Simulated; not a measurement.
For bcc Cs, revPBE (plane waves, PAW) gives:

* **lattice constant a**: 6.370 Å
* **bulk modulus**: 1.7 GPa

What does r²SCAN+SOC (PAW) give for the same quantities?


- lattice constant a: 6.271 Å (drops by 1.6 %)
- bulk modulus: 1.8 GPa (rises slightly)

For comparison: lattice constant a 6.039 Å (measured, low-temperature or extrapolated to 0 K; zero-point anharmonic expansion removed; as tabulated in Csonka et al. (2009), arXiv:0903.4037); bulk modulus 2.1 GPa (measured, corrected for temperature and zero-point phonon effects, sources range from 2.1 to 2.3; as tabulated in Levämäki et al. (2014), arXiv:1402.3671).

Changes are worked out from the printed values.

Unless a cell is named, each level is at its own relaxed cell (revPBE 129.23, r²SCAN+SOC 123.28 Å³/atom).

Caveats: both levels give a cell over a tenth larger in volume than the measured one, in the same bcc phase: both functionals overestimate the lattice constant here. The program's density-functional and Hartree–Fock values are scalar-relativistic unless marked +SOC, with PAW data made under PBE.

The program is a first-principles code.
